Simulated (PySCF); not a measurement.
Computed and published core binding energies of `C#C`

The experiment to reproduce (core binding energies): C 1s of C1/C2 291.14 eV [1]; C 1s of C1/C2 291.14 eV [2]; C 1s of C1/C2 291.25 eV [4]; C 1s of C1/C2 291.25 eV [5]; C 1s of C1/C2 291.25 eV [6]; C 1s of C1/C2 291.25 eV [7]. Sources and the comparison follow the method.

C2H2.
Atom-mapped SMILES: `[CH:1]#[CH:2]`

Computed with PySCF 2.14.0, delta-SCF UKS SCAN, pcX-3 on the ionised atom, pcseg-2 elsewhere, spin-free X2C. Each binding energy is the total energy of the core-ionised species, with the hole localised on one atom, minus that of the ground state; both are solved self-consistently, so orbital relaxation is included.

| atom | environment | level | this calculation (eV) | reference (eV) | difference (eV) | source |
| --- | --- | --- | --- | --- | --- | --- |
| C1/C2 | terminal alkyne carbon | C 1s | 291.18 | 291.14 | +0.04 | [1] |
| C1/C2 | terminal alkyne carbon | C 1s | 291.18 | 291.14 | +0.04 | [2] |
| C1/C2 | terminal alkyne carbon | C 1s | 291.18 | 291.17 | +0.01 | [3] |
| C1/C2 | terminal alkyne carbon | C 1s | 291.18 | 291.25 | -0.07 | [4] |
| C1/C2 | terminal alkyne carbon | C 1s | 291.18 | 291.25 | -0.07 | [5] |
| C1/C2 | terminal alkyne carbon | C 1s | 291.18 | 291.25 | -0.07 | [6] |
| C1/C2 | terminal alkyne carbon | C 1s | 291.18 | 291.25 | -0.07 | [7] |
| C1/C2 | terminal alkyne carbon | C 1s | 291.18 | 291.28 | -0.10 | [8] |
| C1/C2 | terminal alkyne carbon | C 1s | 291.18 | 291.31 | -0.13 | [9] |
| C1/C2 | terminal alkyne carbon | C 1s | 291.18 | 292.72 | -1.54 | [10] |

[1] measured, gas; Arias-Martinez, Cunha, Oosterbaan, Lee, Head-Gordon, Phys. Chem. Chem. Phys. 2022, 24, 20728 (arXiv:2204.13056)
[2] measured, gas; Zheng, Zhang, Jin, Southworth, Cheng, Phys. Chem. Chem. Phys. 2022, 24, 13587
[3] computed, CVS-FCI/ACVQZ, gas; Reference energies for non-relativistic core ionization potentials, arXiv:2604.05920 Note: vertical, non-relativistic; basis ACVQZ (aug-cc-pCVXZ family as the paper defines it).
[4] measured, gas; Saethre, Berrah, Bozek, Boerve, Carroll, Kukk, Gard, Winter, Thomas, J. Am. Chem. Soc. 2001, 123, 10729 Note: vertical.
[5] measured, gas; Wang, Chong, Molecules 2025, 30, 2887 (The role of exchange energy in modeling core-electron binding energies of strongly polar bonds) Note: vertical.
[6] measured, gas; CORE65 (Golze, Keller, Rinke, J. Phys. Chem. Lett. 2020, 11, 1840), as tabulated in Jana, Herbert, J. Chem. Phys. 2023, 158, 094111, SI
[7] measured, gas; Reference energies for non-relativistic core ionization potentials, arXiv:2604.05920
[8] computed, CVS-FCI/ACVTZ, gas; Reference energies for non-relativistic core ionization potentials, arXiv:2604.05920 Note: vertical, non-relativistic; basis ACVTZ (aug-cc-pCVXZ family as the paper defines it).
[9] computed, CVS-ΔCCSD(T)+ΔCVS, SFX2C-1e, CBS(cc-pCVXZ, X=T,Q,5), gas; Zheng, Zhang, Jin, Southworth, Cheng, Phys. Chem. Chem. Phys. 2022, 24, 13587
[10] computed, CVS-FCI/ACVDZ, gas; Reference energies for non-relativistic core ionization potentials, arXiv:2604.05920 Note: vertical, non-relativistic; basis ACVDZ (aug-cc-pCVXZ family as the paper defines it).

Task: How well does this level of theory reproduce the measurements here?

Result: Over the 2 different measured values (1 distinct line) the mean signed difference is -0.01 eV, the mean unsigned one 0.06 eV and the largest 0.07 eV; the computed references in the table aren't counted. The calculation is vertical and has no vibrational structure, and measured positions depend on the energy calibration.

Atoms equivalent by their bonding share one computed value, that of the first of them. Spin contamination (⟨S²⟩ against 0.75 for a pure doublet) is marked for C 1s of C1/C2 (0.86), which makes this value less certain. Geometry: PBE0-D3(BJ)/def2-TZVP; no solvent, vibrations or thermal averaging.

Timing: the PySCF run behind this (4 atoms in its input) took 4.5 s of wall time on one thread of Arm Neoverse N1, with a peak memory of 0.34 GiB. The host was shared, so the time is rough.
